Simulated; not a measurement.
# SiOF (quartet): PBE, BLYP, r2SCAN, B97M-V, PBE0, B3LYP over vertical spin and charge gaps, def2-QZVPP

How well do these functionals follow the top wave-function level for SiOF (quartet) over vertical spin and charge gaps?

Computed with an electronic-structure code, Gaussian basis. Level: def2-QZVPP, all electrons in the functionals.

The runs, in order: PBE, BLYP, r2SCAN, B97M-V, PBE0, B3LYP, at charge 0, quartet; charge 0, doublet; charge 0, sextet; charge 1, triplet; charge 1, quintet.

## 1. What is computed

The geometry is a PBE0/def2-TZVP stationary point (not a proven minimum).

3 atoms, charge 0, spin multiplicity 4.

Atoms are counted from 1 here; the program's logs count them from 0.

Bond lengths: F1–Si3 1.602 Å, O2–Si3 1.725 Å. Angles: F1–Si3–O2 115.7°.

No dispersion term is added; B97M-V holds VV10 nonlocal correlation. B3LYP takes the VWN-RPA correlation.

The geometry shown and the zero of energy belong to the point charge 0, quartet. The yardstick, UCCSD(T), and other wave-function levels (R restricted, U unrestricted, valence and pair active spaces) come from earlier runs.

## 2. PBE, charge 0, quartet

in.yaml reads:

```yaml
crystal:
  periodic: [false, false, false]
  atoms:
    - {symbol: F, position_ang: [0.000000, 0.390347, 1.310206]}
    - {symbol: O, position_ang: [0.000000, 0.397529, -1.506653]}
    - {symbol: Si, position_ang: [0.000000, -0.490510, -0.027996]}
basis:
  gaussian: {orbitals: "def2-QZVPP.json"}
magnetization: {spin_polarized: true, initial_magnetization: 3}
hamiltonian: {xc: {name: PBE}}
output: {orbitals: {seedname: orbitals}}
```

The run is started by

```
$ dft run in.yaml --threads 1 --pin off --events-out ev --progress --plain --max-ram 2393MiB
```

Standard output, cut to the lines that bear on the results:

```text
Functional definition: PBE
  name "PBE"
  cite "Perdew, Burke & Ernzerhof, Phys. Rev. Lett. 77, 3865 (1996) doi:10.1103/PhysRevLett.77.3865"
  parent pbe
[...]
718 factors; their error is unknown
[...]
mean field -12632.23432495 eV, -464.2260490060 hartree, gradient 2.7e-6 eV, S^2 3.754018; 4 other end points of the search recorded, 0 dependent functions left out
reference -12632.23436567 eV, -464.2260505025 hartree; 17, 14 occupied and 167, 170 virtual orbitals, 718 factors
Total energy: -12632.23436567 eV, -464.2260505025 hartree
```

Run time: 29 s. Hardware: 1 thread of Arm Neoverse N1, shared host; peak memory 0.35 GiB.

From the report: ⟨S²⟩ of the determinant 3.754 (pure quartet: 3.75).

## 3. PBE, charge 0, doublet

Edit in.yaml of step 2 so:

```diff
@@ -8,3 +8,3 @@
   gaussian: {orbitals: "def2-QZVPP.json"}
-magnetization: {spin_polarized: true, initial_magnetization: 3}
+magnetization: {spin_polarized: true, initial_magnetization: 1}
 hamiltonian: {xc: {name: PBE}}
```

The command is unchanged.

Standard output, cut to the lines that bear on the results:

```text
Functional definition: PBE
  name "PBE"
  cite "Perdew, Burke & Ernzerhof, Phys. Rev. Lett. 77, 3865 (1996) doi:10.1103/PhysRevLett.77.3865"
  parent pbe
[...]
718 factors; their error is unknown
[...]
mean field -12635.93074931 eV, -464.3618900958 hartree, gradient 4.3e-5 eV, S^2 0.756220; 6 other end points of the search recorded, 0 dependent functions left out
reference -12635.93078383 eV, -464.3618913643 hartree; 16, 15 occupied and 168, 169 virtual orbitals, 718 factors
Total energy: -12635.93078383 eV, -464.3618913643 hartree
```

Wall time 30 s (1 thread of Arm Neoverse N1, shared host); peak memory 0.33 GiB.

From the report: ⟨S²⟩ of the determinant 0.756 (pure doublet: 0.75).

From charge 0, quartet: -3.696 eV.

## 4. PBE, charge 0, sextet

Edit in.yaml of step 3 so:

```diff
@@ -8,3 +8,3 @@
   gaussian: {orbitals: "def2-QZVPP.json"}
-magnetization: {spin_polarized: true, initial_magnetization: 1}
+magnetization: {spin_polarized: true, initial_magnetization: 5}
 hamiltonian: {xc: {name: PBE}}
```

Same command.

Standard output, cut to the lines that bear on the results:

```text
Functional definition: PBE
  name "PBE"
  cite "Perdew, Burke & Ernzerhof, Phys. Rev. Lett. 77, 3865 (1996) doi:10.1103/PhysRevLett.77.3865"
  parent pbe
[...]
718 factors; their error is unknown
[...]
mean field -12624.20302078 eV, -463.9309040214 hartree, gradient 2.2e-5 eV, S^2 8.754330; 10 other end points of the search recorded, 0 dependent functions left out
reference -12624.20306260 eV, -463.9309055583 hartree; 18, 13 occupied and 166, 171 virtual orbitals, 718 factors
Total energy: -12624.20306260 eV, -463.9309055583 hartree
```

It took 43 s on 1 thread of Arm Neoverse N1, shared host; peak memory 0.36 GiB.

From the report: ⟨S²⟩ of the determinant 8.754 (pure sextet: 8.75).

From charge 0, quartet: +8.031 eV.

## 5. PBE, charge 1, triplet

Edit in.yaml of step 4 so:

```diff
@@ -8,3 +8,4 @@
   gaussian: {orbitals: "def2-QZVPP.json"}
-magnetization: {spin_polarized: true, initial_magnetization: 5}
+total_charge: 1
+magnetization: {spin_polarized: true, initial_magnetization: 2}
 hamiltonian: {xc: {name: PBE}}
```

The command is unchanged.

Standard output, cut to the lines that bear on the results:

```text
Functional definition: PBE
  name "PBE"
  cite "Perdew, Burke & Ernzerhof, Phys. Rev. Lett. 77, 3865 (1996) doi:10.1103/PhysRevLett.77.3865"
  parent pbe
[...]
718 factors; their error is unknown
[...]
mean field -12624.80014756 eV, -463.9528480259 hartree, gradient 6.4e-6 eV, S^2 2.005327; 4 other end points of the search recorded, 0 dependent functions left out
reference -12624.80017899 eV, -463.9528491810 hartree; 16, 14 occupied and 168, 170 virtual orbitals, 718 factors
Total energy: -12624.80017899 eV, -463.9528491810 hartree
```

Run time: 21 s. Hardware: 1 thread of Arm Neoverse N1, shared host; peak memory 0.31 GiB.

From the report: ⟨S²⟩ of the determinant 2.005 (pure triplet: 2.00).

From charge 0, quartet: +7.434 eV.

## 6. PBE, charge 1, quintet

Edit in.yaml of step 5 so:

```diff
@@ -9,3 +9,3 @@
 total_charge: 1
-magnetization: {spin_polarized: true, initial_magnetization: 2}
+magnetization: {spin_polarized: true, initial_magnetization: 4}
 hamiltonian: {xc: {name: PBE}}
```

Launched as before.

Standard output, cut to the lines that bear on the results:

```text
Functional definition: PBE
  name "PBE"
  cite "Perdew, Burke & Ernzerhof, Phys. Rev. Lett. 77, 3865 (1996) doi:10.1103/PhysRevLett.77.3865"
  parent pbe
[...]
718 factors; their error is unknown
[...]
mean field -12619.23502543 eV, -463.7483335600 hartree, gradient 3.6e-5 eV, S^2 6.004902; 12 other end points of the search recorded, 0 dependent functions left out
reference -12619.23506739 eV, -463.7483351018 hartree; 17, 13 occupied and 167, 171 virtual orbitals, 718 factors
Total energy: -12619.23506739 eV, -463.7483351018 hartree
```

Run time: 46 s. Hardware: 1 thread of Arm Neoverse N1, shared host; peak memory 0.37 GiB.

From the report: ⟨S²⟩ of the determinant 6.005 (pure quintet: 6.00).

From charge 0, quartet: +12.999 eV.

## 7. BLYP, charge 0, quartet

Edit in.yaml of step 6 so:

```diff
@@ -8,5 +8,3 @@
   gaussian: {orbitals: "def2-QZVPP.json"}
-total_charge: 1
-magnetization: {spin_polarized: true, initial_magnetization: 4}
-hamiltonian: {xc: {name: PBE}}
-output: {orbitals: {seedname: orbitals}}
+magnetization: {spin_polarized: true, initial_magnetization: 3}
+hamiltonian: {xc: {name: BLYP}}
```

The command is unchanged.

Standard output, cut to the lines that bear on the results:

```text
Functional definition: BLYP
  name "BLYP"
  cite "Becke, Phys. Rev. A 38, 3098 (1988) doi:10.1103/PhysRevA.38.3098"
  cite "Lee, Yang & Parr, Phys. Rev. B 37, 785 (1988) doi:10.1103/PhysRevB.37.785"
[...]
718 factors; their error is unknown
[...]
mean field -12640.68470144 eV, -464.5365946139 hartree, gradient 2.7e-6 eV, S^2 3.754138; 4 other end points of the search recorded, 0 dependent functions left out
reference -12640.68497517 eV, -464.5366046735 hartree; 17, 14 occupied and 167, 170 virtual orbitals, 718 factors
Total energy: -12640.68497517 eV, -464.5366046735 hartree
```

Run time: 32 s. Hardware: 1 thread of Arm Neoverse N1, shared host; peak memory 0.35 GiB.

From the report: ⟨S²⟩ of the determinant 3.754 (pure quartet: 3.75).

## 8. BLYP, charge 0, doublet

Edit in.yaml of step 7 so:

```diff
@@ -8,3 +8,3 @@
   gaussian: {orbitals: "def2-QZVPP.json"}
-magnetization: {spin_polarized: true, initial_magnetization: 3}
+magnetization: {spin_polarized: true, initial_magnetization: 1}
 hamiltonian: {xc: {name: BLYP}}
```

Same command.

Standard output, cut to the lines that bear on the results:

```text
Functional definition: BLYP
  name "BLYP"
  cite "Becke, Phys. Rev. A 38, 3098 (1988) doi:10.1103/PhysRevA.38.3098"
  cite "Lee, Yang & Parr, Phys. Rev. B 37, 785 (1988) doi:10.1103/PhysRevB.37.785"
[...]
718 factors; their error is unknown
[...]
mean field -12644.55269886 eV, -464.6787408976 hartree, gradient 7.1e-5 eV, S^2 0.755446; 6 other end points of the search recorded, 0 dependent functions left out
reference -12644.55296410 eV, -464.6787506448 hartree; 16, 15 occupied and 168, 169 virtual orbitals, 718 factors
Total energy: -12644.55296410 eV, -464.6787506448 hartree
```

Wall time 31 s (1 thread of Arm Neoverse N1, shared host); peak memory 0.33 GiB.

From the report: ⟨S²⟩ of the determinant 0.755 (pure doublet: 0.75).

From charge 0, quartet: -3.868 eV.

## 9. BLYP, charge 0, sextet

Edit in.yaml of step 8 so:

```diff
@@ -8,3 +8,3 @@
   gaussian: {orbitals: "def2-QZVPP.json"}
-magnetization: {spin_polarized: true, initial_magnetization: 1}
+magnetization: {spin_polarized: true, initial_magnetization: 5}
 hamiltonian: {xc: {name: BLYP}}
```

Launched as before.

Standard output, cut to the lines that bear on the results:

```text
Functional definition: BLYP
  name "BLYP"
  cite "Becke, Phys. Rev. A 38, 3098 (1988) doi:10.1103/PhysRevA.38.3098"
  cite "Lee, Yang & Parr, Phys. Rev. B 37, 785 (1988) doi:10.1103/PhysRevB.37.785"
[...]
718 factors; their error is unknown
[...]
mean field -12632.46097267 eV, -464.2343781559 hartree, gradient 1.6e-5 eV, S^2 8.754958; 12 other end points of the search recorded, 0 dependent functions left out
reference -12632.46124258 eV, -464.2343880751 hartree; 18, 13 occupied and 166, 171 virtual orbitals, 718 factors
Total energy: -12632.46124258 eV, -464.2343880751 hartree
```

It took 45 s on 1 thread of Arm Neoverse N1, shared host; peak memory 0.36 GiB.

From the report: ⟨S²⟩ of the determinant 8.755 (pure sextet: 8.75).

From charge 0, quartet: +8.224 eV.

## 10. BLYP, charge 1, triplet

Edit in.yaml of step 9 so:

```diff
@@ -8,3 +8,4 @@
   gaussian: {orbitals: "def2-QZVPP.json"}
-magnetization: {spin_polarized: true, initial_magnetization: 5}
+total_charge: 1
+magnetization: {spin_polarized: true, initial_magnetization: 2}
 hamiltonian: {xc: {name: BLYP}}
```

The command is unchanged.

Standard output, cut to the lines that bear on the results:

```text
Functional definition: BLYP
  name "BLYP"
  cite "Becke, Phys. Rev. A 38, 3098 (1988) doi:10.1103/PhysRevA.38.3098"
  cite "Lee, Yang & Parr, Phys. Rev. B 37, 785 (1988) doi:10.1103/PhysRevB.37.785"
[...]
718 factors; their error is unknown
[...]
mean field -12633.48553528 eV, -464.2720301373 hartree, gradient 9.4e-6 eV, S^2 2.005208; 4 other end points of the search recorded, 0 dependent functions left out
reference -12633.48578339 eV, -464.2720392554 hartree; 16, 14 occupied and 168, 170 virtual orbitals, 718 factors
Total energy: -12633.48578339 eV, -464.2720392554 hartree
```

It took 25 s on 1 thread of Arm Neoverse N1, shared host; peak memory 0.33 GiB.

From the report: ⟨S²⟩ of the determinant 2.005 (pure triplet: 2.00).

From charge 0, quartet: +7.199 eV.

## 11. BLYP, charge 1, quintet

Edit in.yaml of step 10 so:

```diff
@@ -9,3 +9,3 @@
 total_charge: 1
-magnetization: {spin_polarized: true, initial_magnetization: 2}
+magnetization: {spin_polarized: true, initial_magnetization: 4}
 hamiltonian: {xc: {name: BLYP}}
```

The command is unchanged.

Standard output, cut to the lines that bear on the results:

```text
Functional definition: BLYP
  name "BLYP"
  cite "Becke, Phys. Rev. A 38, 3098 (1988) doi:10.1103/PhysRevA.38.3098"
  cite "Lee, Yang & Parr, Phys. Rev. B 37, 785 (1988) doi:10.1103/PhysRevB.37.785"
[...]
718 factors; their error is unknown
[...]
mean field -12627.74865467 eV, -464.0612036637 hartree, gradient 3.6e-5 eV, S^2 6.005443; 12 other end points of the search recorded, 0 dependent functions left out
reference -12627.74892225 eV, -464.0612134970 hartree; 17, 13 occupied and 167, 171 virtual orbitals, 718 factors
Total energy: -12627.74892225 eV, -464.0612134970 hartree
```

Run time: 48 s. Hardware: 1 thread of Arm Neoverse N1, shared host; peak memory 0.37 GiB.

From the report: ⟨S²⟩ of the determinant 6.005 (pure quintet: 6.00).

From charge 0, quartet: +12.936 eV.

## 12. r2SCAN, charge 0, quartet

Edit in.yaml of step 11 so:

```diff
@@ -8,4 +8,3 @@
   gaussian: {orbitals: "def2-QZVPP.json"}
-total_charge: 1
-magnetization: {spin_polarized: true, initial_magnetization: 4}
-hamiltonian: {xc: {name: BLYP}}
+magnetization: {spin_polarized: true, initial_magnetization: 3}
+hamiltonian: {xc: {name: r2SCAN}}
```

Same command.

Standard output, cut to the lines that bear on the results:

```text
Functional definition: r2SCAN
  name "r2SCAN"
  cite "Furness, Kaplan, Ning, Perdew & Sun, J. Phys. Chem. Lett. 11, 8208 (2020) doi:10.1021/acs.jpclett.0c02405"
  cite "Furness, Kaplan, Ning, Perdew & Sun, J. Phys. Chem. Lett. 11, 9248 (2020) doi:10.1021/acs.jpclett.0c03077"
  parent r2scan
[...]
718 factors; their error is unknown
[...]
mean field -12638.26942444 eV, -464.4478348217 hartree, gradient 9.7e-7 eV, S^2 3.758133; 2 other end points of the search recorded, 0 dependent functions left out
reference -12638.26944038 eV, -464.4478354072 hartree; 17, 14 occupied and 167, 170 virtual orbitals, 718 factors
Total energy: -12638.26944038 eV, -464.4478354072 hartree
```

Wall time 66 s (1 thread of Arm Neoverse N1, shared host); peak memory 0.4 GiB.

From the report: ⟨S²⟩ of the determinant 3.758 (pure quartet: 3.75).

## 13. r2SCAN, charge 0, doublet

Edit in.yaml of step 12 so:

```diff
@@ -8,3 +8,3 @@
   gaussian: {orbitals: "def2-QZVPP.json"}
-magnetization: {spin_polarized: true, initial_magnetization: 3}
+magnetization: {spin_polarized: true, initial_magnetization: 1}
 hamiltonian: {xc: {name: r2SCAN}}
```

Same command.

Standard output, cut to the lines that bear on the results:

```text
Functional definition: r2SCAN
  name "r2SCAN"
  cite "Furness, Kaplan, Ning, Perdew & Sun, J. Phys. Chem. Lett. 11, 8208 (2020) doi:10.1021/acs.jpclett.0c02405"
  cite "Furness, Kaplan, Ning, Perdew & Sun, J. Phys. Chem. Lett. 11, 9248 (2020) doi:10.1021/acs.jpclett.0c03077"
  parent r2scan
[...]
718 factors; their error is unknown
[...]
mean field -12641.52660250 eV, -464.5675339075 hartree, gradient 2.3e-5 eV, S^2 0.767476; 4 other end points of the search recorded, 0 dependent functions left out
reference -12641.52661521 eV, -464.5675343746 hartree; 16, 15 occupied and 168, 169 virtual orbitals, 718 factors
Total energy: -12641.52661521 eV, -464.5675343746 hartree
```

Wall time 31 s (1 thread of Arm Neoverse N1, shared host).

From the report: ⟨S²⟩ of the determinant 0.767 (pure doublet: 0.75).

From charge 0, quartet: -3.257 eV.

## 14. r2SCAN, charge 0, sextet

Edit in.yaml of step 13 so:

```diff
@@ -8,3 +8,3 @@
   gaussian: {orbitals: "def2-QZVPP.json"}
-magnetization: {spin_polarized: true, initial_magnetization: 1}
+magnetization: {spin_polarized: true, initial_magnetization: 5}
 hamiltonian: {xc: {name: r2SCAN}}
```

The command is unchanged.

Standard output, cut to the lines that bear on the results:

```text
Functional definition: r2SCAN
  name "r2SCAN"
  cite "Furness, Kaplan, Ning, Perdew & Sun, J. Phys. Chem. Lett. 11, 8208 (2020) doi:10.1021/acs.jpclett.0c02405"
  cite "Furness, Kaplan, Ning, Perdew & Sun, J. Phys. Chem. Lett. 11, 9248 (2020) doi:10.1021/acs.jpclett.0c03077"
  parent r2scan
[...]
718 factors; their error is unknown
[...]
mean field -12630.20701379 eV, -464.1515466948 hartree, gradient 1.2e-5 eV, S^2 8.758636; 8 other end points of the search recorded, 0 dependent functions left out
reference -12630.20703001 eV, -464.1515472909 hartree; 18, 13 occupied and 166, 171 virtual orbitals, 718 factors
Total energy: -12630.20703001 eV, -464.1515472909 hartree
```

It took 93 s on 1 thread of Arm Neoverse N1, shared host; peak memory 0.44 GiB.

From the report: ⟨S²⟩ of the determinant 8.759 (pure sextet: 8.75).

From charge 0, quartet: +8.062 eV.

## 15. r2SCAN, charge 1, triplet

Edit in.yaml of step 14 so:

```diff
@@ -8,3 +8,4 @@
   gaussian: {orbitals: "def2-QZVPP.json"}
-magnetization: {spin_polarized: true, initial_magnetization: 5}
+total_charge: 1
+magnetization: {spin_polarized: true, initial_magnetization: 2}
 hamiltonian: {xc: {name: r2SCAN}}
```

The command is unchanged.

Standard output, cut to the lines that bear on the results:

```text
Functional definition: r2SCAN
  name "r2SCAN"
  cite "Furness, Kaplan, Ning, Perdew & Sun, J. Phys. Chem. Lett. 11, 8208 (2020) doi:10.1021/acs.jpclett.0c02405"
  cite "Furness, Kaplan, Ning, Perdew & Sun, J. Phys. Chem. Lett. 11, 9248 (2020) doi:10.1021/acs.jpclett.0c03077"
  parent r2scan
[...]
718 factors; their error is unknown
[...]
mean field -12630.62186789 eV, -464.1667923021 hartree, gradient 1.1e-5 eV, S^2 2.010603; 1 other end points of the search recorded, 0 dependent functions left out
reference -12630.62187806 eV, -464.1667926756 hartree; 16, 14 occupied and 168, 170 virtual orbitals, 718 factors
Total energy: -12630.62187806 eV, -464.1667926756 hartree
```

Wall time 34 s (1 thread of Arm Neoverse N1, shared host); peak memory 0.36 GiB.

From the report: ⟨S²⟩ of the determinant 2.011 (pure triplet: 2.00).

From charge 0, quartet: +7.648 eV.

## 16. r2SCAN, charge 1, quintet

Edit in.yaml of step 15 so:

```diff
@@ -9,3 +9,3 @@
 total_charge: 1
-magnetization: {spin_polarized: true, initial_magnetization: 2}
+magnetization: {spin_polarized: true, initial_magnetization: 4}
 hamiltonian: {xc: {name: r2SCAN}}
```

Same command.

Standard output, cut to the lines that bear on the results:

```text
Functional definition: r2SCAN
  name "r2SCAN"
  cite "Furness, Kaplan, Ning, Perdew & Sun, J. Phys. Chem. Lett. 11, 8208 (2020) doi:10.1021/acs.jpclett.0c02405"
  cite "Furness, Kaplan, Ning, Perdew & Sun, J. Phys. Chem. Lett. 11, 9248 (2020) doi:10.1021/acs.jpclett.0c03077"
  parent r2scan
[...]
718 factors; their error is unknown
[...]
mean field -12625.25469210 eV, -463.9695522296 hartree, gradient 6.3e-5 eV, S^2 6.009250; 10 other end points of the search recorded, 0 dependent functions left out
reference -12625.25470695 eV, -463.9695527755 hartree; 17, 13 occupied and 167, 171 virtual orbitals, 718 factors
Total energy: -12625.25470695 eV, -463.9695527755 hartree
```

Run time: 90 s. Hardware: 1 thread of Arm Neoverse N1, shared host; peak memory 0.43 GiB.

From the report: ⟨S²⟩ of the determinant 6.009 (pure quintet: 6.00).

From charge 0, quartet: +13.015 eV.

## 17. B97M-V, charge 0, quartet

Edit in.yaml of step 16 so:

```diff
@@ -8,4 +8,3 @@
   gaussian: {orbitals: "def2-QZVPP.json"}
-total_charge: 1
-magnetization: {spin_polarized: true, initial_magnetization: 4}
-hamiltonian: {xc: {name: r2SCAN}}
+magnetization: {spin_polarized: true, initial_magnetization: 3}
+hamiltonian: {xc: {name: B97M-V}}
```

Same command.

Standard output, cut to the lines that bear on the results:

```text
Functional definition: B97M-V
  name "B97M-V"
  cite "Mardirossian & Head-Gordon, J. Chem. Phys. 142, 074111 (2015) doi:10.1063/1.4907719"
  cite "Becke, J. Chem. Phys. 107, 8554 (1997) doi:10.1063/1.475007"
  cite "Vydrov & Van Voorhis, J. Chem. Phys. 133, 244103 (2010) doi:10.1063/1.3521275"
  # Of w^i u^j: cxij and so on, Table III.
[...]
  gx(w, u) = cx00 + cx01*u + cx02*u^2 + (cx10 + cx11*u)*w
[...]
  gos(w, u) = cos00 + cos01*u + cos03*u^3 + cos10*w + cos32*w^3*u^2
[...]
      + integral(e_c_pw_mod_opposite_spin*gos(b97_w_opposite, b97_u_opposite)) + vv10(b, c)
718 factors; their error is unknown
[...]
mean field -12637.00184183 eV, -464.4012520197 hartree, gradient 3.8e-6 eV, S^2 3.756594; 2 other end points of the search recorded, 0 dependent functions left out
reference -12637.00189987 eV, -464.4012541527 hartree; 17, 14 occupied and 167, 170 virtual orbitals, 718 factors
Total energy: -12637.00189987 eV, -464.4012541527 hartree
```

Run time: 1.8 min. Hardware: 1 thread of Arm Neoverse N1, shared host; peak memory 0.45 GiB.

From the report: ⟨S²⟩ of the determinant 3.757 (pure quartet: 3.75).

## 18. B97M-V, charge 0, doublet

Edit in.yaml of step 17 so:

```diff
@@ -8,3 +8,3 @@
   gaussian: {orbitals: "def2-QZVPP.json"}
-magnetization: {spin_polarized: true, initial_magnetization: 3}
+magnetization: {spin_polarized: true, initial_magnetization: 1}
 hamiltonian: {xc: {name: B97M-V}}
```

Same command.

Standard output, cut to the lines that bear on the results:

```text
Functional definition: B97M-V
  name "B97M-V"
  cite "Mardirossian & Head-Gordon, J. Chem. Phys. 142, 074111 (2015) doi:10.1063/1.4907719"
  cite "Becke, J. Chem. Phys. 107, 8554 (1997) doi:10.1063/1.475007"
  cite "Vydrov & Van Voorhis, J. Chem. Phys. 133, 244103 (2010) doi:10.1063/1.3521275"
  # Of w^i u^j: cxij and so on, Table III.
[...]
  gx(w, u) = cx00 + cx01*u + cx02*u^2 + (cx10 + cx11*u)*w
[...]
  gos(w, u) = cos00 + cos01*u + cos03*u^3 + cos10*w + cos32*w^3*u^2
[...]
      + integral(e_c_pw_mod_opposite_spin*gos(b97_w_opposite, b97_u_opposite)) + vv10(b, c)
718 factors; their error is unknown
[...]
mean field -12640.50150824 eV, -464.5298623883 hartree, gradient 2.5e-5 eV, S^2 0.763719; 4 other end points of the search recorded, 0 dependent functions left out
reference -12640.50155760 eV, -464.5298642020 hartree; 16, 15 occupied and 168, 169 virtual orbitals, 718 factors
Total energy: -12640.50155760 eV, -464.5298642020 hartree
```

Run time: 47 s. Hardware: 1 thread of Arm Neoverse N1, shared host; peak memory 0.38 GiB.

From the report: ⟨S²⟩ of the determinant 0.764 (pure doublet: 0.75).

From charge 0, quartet: -3.500 eV.

[end of part 1 of 2]
